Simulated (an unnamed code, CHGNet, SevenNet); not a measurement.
# 1T (CdI2-type) HfSe₂: properties by level of theory

Reference values: lattice constant a 3.748 Å (measured, temperature not stated, not corrected to a static lattice; as tabulated in Björkman (2014), arXiv:1406.2436); lattice parameter c 6.153 Å (measured, temperature not stated, zero-point anharmonic expansion removed (computed with revB86b-DF2); no thermal correction; as tabulated in Björkman (2014), arXiv:1406.2436).

| level (code) | lattice parameter a (Å) | c axis length (Å) |
|---|---|---|
| CHGNet 0.3.0 | 3.775 | 6.701 |
| SevenNet-l3i5 | 3.771 | 6.769 |
| PBE+SOC (unnamed code) | 3.770 | 7.023 |
| HSE06 (unnamed code) | 3.770 | 6.838 |

Differences from the reference values (errors of the level alone only where the reference is corrected to a static lattice):

```csv
level,lattice constant a (%),lattice parameter c (%)
CHGNet 0.3.0,+0.72,+8.91
SevenNet-l3i5,+0.61,+10.0
PBE+SOC,+0.59,+14.1
HSE06,+0.59,+11.1
```

Nearest: lattice constant a, not ranked (reference at room or unstated temperature); lattice parameter c, not ranked (reference at room or unstated temperature).

Machine-learned potentials (CHGNet 0.3.0, SevenNet-l3i5) are trained on DFT data: a solid inside that data is no test of them.

Caveats: for a layered or molecular solid the relaxed cell lies over 5 % above the published volume, where the minimum can be shallow (all four levels); the cell comes from a level without a dispersion term, which matters for the spacing of layers, chains or molecules (PBE+SOC, HSE06, and the two potentials through their PBE training data). The unnamed code's density-functional and Hartree–Fock values are scalar-relativistic unless marked +SOC, with PAW data made under PBE.

Differences are worked out from the printed values.

Computed values are for the static lattice.

The unnamed code is an electronic-structure program.
